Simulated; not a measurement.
# A workflow on C2H3F3 (1,1,1-trifluoroethane)

Aim: a geometry optimisation (singlet C2H3F3, HF/x2c-SVPall), then a geometry optimisation (singlet C2H3F3, HF/x2c-SVPall), then a transition-state search (singlet C2H3F3, HF/x2c-SVPall), then vibrational wavenumbers (singlet C2H3F3, HF/x2c-SVPall), then a single-point energy (singlet C2H3F3, MP2/LANL2DZ) of C2H3F3. 

Program for the calculation: unnamed code.

**Measured values to compare with.**

From NIST CCCBDB, for the gas: dipole moment 2.32 D.

How close the calculation comes is told below.

### 1 The molecule

The species is C2H3F3 (8 atoms), meant as a singlet with charge 0. SMILES: `CC(F)(F)F`. The coordinates come from a PBE0-D4/def2-TZVP relaxation. The run starts from this shape.

Bond lengths: C1–C2 1.497 Å, C2–F3 1.341 Å, C2–F4 1.341 Å, C2–F5 1.341 Å, C1–H6 1.089 Å, C1–H7 1.089 Å, C1–H8 1.089 Å. Some angles: C1–C2–F3 111.8°, C1–C2–F4 111.8°, C1–C2–F5 111.8°, F3–C2–F4 107.1°, F3–C2–F5 107.1°, F4–C2–F5 107.1°, C2–C1–H6 109.3°, C2–C1–H7 109.3°, C2–C1–H8 109.3°, H6–C1–H7 109.7°.

### 2 A geometry optimisation at HF/x2c-SVPall (sfX2C) (run 1)

The input, run.yaml:

```yaml
crystal:
  periodic: [false, false, false]
  atoms:
    - {symbol: C, position_ang: [-0.615400, -0.141500, 0.471500]}
    - {symbol: C, position_ang: [0.557600, 0.109900, -0.423700]}
    - {symbol: F, position_ang: [1.692800, -0.382000, 0.093900]}
    - {symbol: F, position_ang: [0.395200, -0.458200, -1.627700]}
    - {symbol: F, position_ang: [0.754200, 1.420300, -0.629900]}
    - {symbol: H, position_ang: [-0.441600, 0.335800, 1.434900]}
    - {symbol: H, position_ang: [-0.738000, -1.214600, 0.611200]}
    - {symbol: H, position_ang: [-1.512600, 0.273100, 0.014000]}
basis:
  gaussian:
    orbitals: x2c-SVPall.json
hamiltonian:
  xc: hf
relax: {}
```

The basis set x2c-SVPall is read from a file made from the Basis Set Exchange's data (not shown).

Started as:

```console
dft run run.yaml --threads 1 --pin off --max-ram 2610MiB --events-out events.jsonl --progress --plain --runs-dir runs
```

What it wrote:

```text
Warning: RAYON_NUM_THREADS=1 ignored (pool sized by the plan → 1); use --threads N
The last accepted step is kept in runs//last_step.txt (removed where the run ends without a failure and the disk answers)
[... 37 lines left out ...]
Total energy: -10226.35148939 eV, -375.8114855651 hartree
[... 9 lines left out ...]
Dipole moment:    -0.394676    -0.084564     0.301217 e Å
```

It took 3.3 s on 1 thread of AMD EPYC 9B45 (Zen 5), shared host.

Step by step:

```tsv
step	energy from the first frame kept (eV)	largest force (eV/Å)
1	0.0000	1.2357
2	-0.0368	0.5071
3	-0.0419	0.0255
4	-0.0419	0.0113
```

After the run. Bond lengths: C1–C2 1.497 Å, C2–F3 1.319 Å, C2–F4 1.319 Å, C2–F5 1.319 Å, C1–H6 1.087 Å, C1–H7 1.087 Å, C1–H8 1.087 Å. Some angles: C1–C2–F3 111.6°, C1–C2–F4 111.6°, C1–C2–F5 111.6°, F3–C2–F4 107.2°, F3–C2–F5 107.2°, F4–C2–F5 107.2°, C2–C1–H6 109.3°, C2–C1–H7 109.3°, C2–C1–H8 109.3°, H6–C1–H7 109.6°.

### 3 Rotamer: a geometry optimisation at HF/x2c-SVPall (sfX2C) (run 2)

The input, input.yaml:

```yaml
crystal:
  periodic: [false, false, false]
  atoms:
    - symbol: C
      position_ang: [-0.615400, -0.141500, 0.471500]
    - symbol: C
      position_ang: [0.557600, 0.109900, -0.423700]
    - symbol: F
      position_ang: [1.692800, -0.382000, 0.093900]
    - symbol: F
      position_ang: [0.395200, -0.458200, -1.627700]
    - symbol: F
      position_ang: [0.754200, 1.420300, -0.629900]
    - symbol: H
      position_ang: [-1.056823, 0.810777, 0.762148]
    - symbol: H
      position_ang: [-0.282223, -0.676960, 1.359400]
    - symbol: H
      position_ang: [-1.353190, -0.739601, -0.061519]
basis:
  gaussian:
    orbitals: x2c-SVPall.json
hamiltonian:
  xc: hf
relax: {}
```

The basis set x2c-SVPall is read from a file made from the Basis Set Exchange's data (not shown).

Started as:

```console
dft run input.yaml --threads 1 --pin off --max-ram 2610MiB --events-out events.jsonl --progress --plain --runs-dir runs
```

What it wrote, cut to the lines that bear on the results:

```text
Warning: RAYON_NUM_THREADS=1 ignored (pool sized by the plan → 1); use --threads N
[... 1 set-up line as earlier in the session ...]
[... 99 lines left out ...]
Total energy: -10226.35149021 eV, -375.8114855954 hartree
[... 9 lines left out ...]
Dipole moment:    -0.394367    -0.084501     0.300974 e Å
```

It took 9.6 s on 1 thread of AMD EPYC 9B45 (Zen 5), shared host.

The path in brief:

```tsv
step	energy from the first frame kept (eV)	largest force (eV/Å)
1	0.0000	1.3273
2	-0.0403	0.6865
3	-0.0460	0.0414
4	-0.0461	0.0030
5	-0.0464	0.0078
6	-0.0473	0.0215
7	-0.0640	0.1449
8	-0.0706	0.0563
9	-0.1264	0.4876
10	-0.1127	1.0920
11	-0.1624	0.2595
12	-0.1919	0.0876
13	-0.1966	0.2122
14	-0.2006	0.0069
```

After the run. Bond lengths: C1–C2 1.498 Å, C2–F3 1.319 Å, C2–F4 1.319 Å, C2–F5 1.319 Å, C1–H6 1.087 Å, C1–H7 1.087 Å, C1–H8 1.087 Å. Some angles: C1–C2–F3 111.6°, C1–C2–F4 111.6°, C1–C2–F5 111.6°, F3–C2–F4 107.2°, F3–C2–F5 107.2°, F4–C2–F5 107.2°, C2–C1–H6 109.3°, C2–C1–H7 109.3°, C2–C1–H8 109.3°, H6–C1–H7 109.6°.

### 4 Saddle: a transition-state search at HF/x2c-SVPall (sfX2C) (run 3)

The input, run.yaml:

```yaml
crystal:
  periodic: [false, false, false]
  atoms:
    - {symbol: C, position_ang: [-0.612305, -0.140819, 0.469128]}
    - {symbol: C, position_ang: [0.560970, 0.110584, -0.426306]}
    - {symbol: F, position_ang: [1.675797, -0.374190, 0.085230]}
    - {symbol: F, position_ang: [0.398483, -0.449136, -1.609451]}
    - {symbol: F, position_ang: [0.751888, 1.400037, -0.627230]}
    - {symbol: H, position_ang: [-0.439176, 0.335601, 1.431229]}
    - {symbol: H, position_ang: [-0.735056, -1.212252, 0.608951]}
    - {symbol: H, position_ang: [-1.508401, 0.272975, 0.012648]}
basis:
  gaussian:
    orbitals: x2c-SVPall.json
hamiltonian:
  xc: hf
saddle:
  max_steps: 80
  final_atoms:
    - {symbol: C, position_ang: [-0.612378, -0.140869, 0.469145]}
    - {symbol: C, position_ang: [0.561173, 0.110633, -0.426452]}
    - {symbol: F, position_ang: [1.693598, 0.127624, 0.249438]}
    - {symbol: F, position_ang: [0.673389, -0.820683, -1.353573]}
    - {symbol: F, position_ang: [0.459215, 1.269792, -1.047305]}
    - {symbol: H, position_ang: [-0.664984, 0.642521, 1.221580]}
    - {symbol: H, position_ang: [-0.493761, -1.106556, 0.954958]}
    - {symbol: H, position_ang: [-1.524088, -0.139745, -0.123660]}
```

The basis set x2c-SVPall is read from a file made from the Basis Set Exchange's data (not shown).

Started as:

```console
dft run run.yaml --threads 1 --pin off --max-ram 2610MiB --events-out events.jsonl --progress --plain --runs-dir runs
```

What it wrote:

```text
Warning: RAYON_NUM_THREADS=1 ignored (pool sized by the plan → 1); use --threads N
[... 688 lines left out ...]
Total energy: -10226.19691309 eV, -375.8058049908 hartree
[... 9 lines left out ...]
Dipole moment:    -0.399077    -0.085540     0.304532 e Å
```

It took 65 s on 1 thread of AMD EPYC 9B45 (Zen 5), shared host.

The path in brief:

```tsv
step	energy from the first frame kept (eV)	largest force (eV/Å)
1	0.0000	0.7695
4	-0.0110	0.5785
7	-0.0138	0.1365
10	-0.0129	0.0501
13	3.5412	13.9816
16	0.2726	3.7714
19	-0.0130	0.0422
22	0.6576	3.6293
25	-0.0115	0.3059
28	-0.0111	0.4725
31	-0.0136	0.0746
34	-0.0141	0.1372
37	-0.0142	0.0902
40	-0.0142	0.0783
43	5.0742	18.7686
46	2.6692	10.5400
49	0.3629	2.8517
52	0.6674	3.5438
55	0.1333	0.8628
58	0.1429	0.5218
61	0.1380	0.1012
64	0.1403	0.0418
65	0.1403	0.0031
```

After the run. Bond lengths: C1–C2 1.513 Å, C2–F3 1.319 Å, C2–F4 1.319 Å, C2–F5 1.319 Å, C1–H6 1.087 Å, C1–H7 1.087 Å, C1–H8 1.087 Å. Some angles: C1–C2–F3 111.9°, C1–C2–F4 111.9°, C1–C2–F5 111.9°, F3–C2–F4 106.9°, F3–C2–F5 106.9°, F4–C2–F5 106.9°, C2–C1–H6 109.7°, C2–C1–H7 109.7°, C2–C1–H8 109.7°, H6–C1–H7 109.2°.

### 5 Saddle: the harmonic vibrations at HF/x2c-SVPall (sfX2C) (run 4)

The input, molecule.yaml:

```yaml
crystal:
  periodic: [false, false, false]
  atoms:
    - symbol: C
      position_ang: [-0.618380, -0.142169, 0.473701]
    - symbol: C
      position_ang: [0.567150, 0.111936, -0.430984]
    - symbol: F
      position_ang: [1.670235, 0.341386, 0.255275]
    - symbol: F
      position_ang: [0.813342, -0.915702, -1.220752]
    - symbol: F
      position_ang: [0.376000, 1.158373, -1.211246]
    - symbol: H
      position_ang: [-0.305630, -0.081962, 1.512814]
    - symbol: H
      position_ang: [-1.022922, -1.131741, 0.278037]
    - symbol: H
      position_ang: [-1.387612, 0.602637, 0.287321]
basis:
  gaussian:
    orbitals: x2c-SVPall.json
hamiltonian:
  xc: hf
phonons:
  amplitude: 0.001
  temperatures: {t_min: 200, t_max: 1000, t_step: 200}
```

The basis set x2c-SVPall is read from a file made from the Basis Set Exchange's data (not shown).

Started as:

```console
dft run molecule.yaml --threads 1 --pin off --max-ram 2610MiB --events-out events.jsonl --progress --plain --runs-dir runs
```

What it wrote:

```text
Warning: RAYON_NUM_THREADS=1 ignored (pool sized by the plan → 1); use --threads N
[... 262 lines left out ...]
WARN: phonons: modes at or below zero, which the zero-point energy, F, S and C_V leave out: 1, the lowest at -246.35 cm⁻¹. A minimum has none, and a first-order saddle one
Total energy: -10226.19698027 eV, -375.8058074596 hartree
[... 9 lines left out ...]
Dipole moment:    -0.399075    -0.085540     0.304531 e Å
Vibrations: -246.35 429.19 429.20 600.51 600.51 671.54 914.59 1073.85 1073.86 1407.67 1407.67 1418.54 1567.68 1585.03 1585.04 3224.63 3329.27 3329.28 cm⁻¹, zero-point energy 1.527985 eV
```

Run time: 26 s. Hardware: 1 thread of AMD EPYC 9B45 (Zen 5), shared host.

### 6 Saddle: the energy at MP2/LANL2DZ (run 5)

The input, job.yaml:

```yaml
crystal:
  periodic: [false, false, false]
  atoms:
    - {symbol: C, position_ang: [-0.618380, -0.142169, 0.473701]}
    - {symbol: C, position_ang: [0.567150, 0.111936, -0.430984]}
    - {symbol: F, position_ang: [1.670235, 0.341386, 0.255275]}
    - {symbol: F, position_ang: [0.813342, -0.915702, -1.220752]}
    - {symbol: F, position_ang: [0.376000, 1.158373, -1.211246]}
    - {symbol: H, position_ang: [-0.305630, -0.081962, 1.512814]}
    - {symbol: H, position_ang: [-1.022922, -1.131741, 0.278037]}
    - {symbol: H, position_ang: [-1.387612, 0.602637, 0.287321]}
basis:
  gaussian:
    orbitals: LANL2DZ.json
correlation:
  method: mp2
total_charge: 0
```

The basis set LANL2DZ is read from a file made from the Basis Set Exchange's data (not shown).

Started as:

```console
dft run job.yaml --threads 1 --pin off --max-ram 2610MiB --events-out events.jsonl --progress --plain --runs-dir runs
```

What it wrote:

```text
Warning: RAYON_NUM_THREADS=1 ignored (pool sized by the plan → 1); use --threads N
Functional definition: HF
  name "HF"
  exchange = exact_x
  correlation = 0
561 factors; integrals over basis functions are off by at most 5.9e-4 eV
mean field evaluation 1: about -10221.6059 eV, gradient 3.7e1 eV
mean field evaluation 2: about -10221.6187 eV, gradient 3.7e1 eV
mean field evaluation 4: about -10225.1890 eV, gradient 2.9e0 eV
mean field evaluation 8: about -10225.2186 eV, gradient 8.0e-5 eV
mean field -10225.21860220 eV, -375.7698527288 hartree, gradient 9.5e-7 eV, S^2 0.000000; 0 other end points of the search recorded, 0 dependent functions left out
5 core orbitals not correlated: weight in the atoms' cores, before any rotation towards them, 1.000 or more for the frozen orbitals, at most 0.000 for the correlated occupied ones
reference -10225.21860220 eV, -375.7698527288 hartree; 16, 16 occupied and 30, 30 virtual orbitals, 561 factors
second order -13.45047624 eV of doubles, -0.00000000 eV of singles
Total energy: -10238.66907844 eV, -376.2641486134 hartree
```

Run time: 0.22 s. Hardware: 1 thread of AMD EPYC 9B45 (Zen 5), shared host.

### 7 Summary of results

| quantity | value |
| --- | --- |
| run 1, HF/x2c-SVPall: total energy at the end | -375.81149 Eh |
| run 1, HF/x2c-SVPall: dipole moment | 2.42 D |
| rotamer: total energy at the end | -375.81149 Eh |
| rotamer: dipole moment | 2.42 D |
| saddle, run 3: total energy at the end | -375.80580 Eh |
| saddle, run 3: dipole moment | 2.45 D |
| saddle, run 4: total energy | -375.80581 Eh |
| saddle, run 4: dipole moment | 2.45 D |
| saddle, run 4: largest force on an atom | 0.003 eV/Å |
| saddle, run 4: lowest harmonic wavenumber | 246i cm⁻¹ (imaginary) |
| saddle, run 4: highest harmonic wavenumber | 3329 cm⁻¹ |
| saddle, run 5: total energy | -376.26415 Eh |
| saddle, run 5: correlation energy (5 core orbitals frozen) | -494.3 mEh |

The optimisation (run 1, HF/x2c-SVPall) took 3 steps and changed the energy by -0.042 eV. At HF/x2c-SVPall: Experiment gives 2.32 D for the dipole moment (NIST CCCBDB), so the computed value is 0.10 D (4 %) too high. The optimisation (rotamer) took 13 steps and changed the energy by -0.201 eV. Mulliken charges (saddle, run 3) run from -0.30 on F3 to +0.82 on C2; they depend strongly on the basis. 1 mode is imaginary (lowest 246i cm⁻¹): a first-order saddle point.
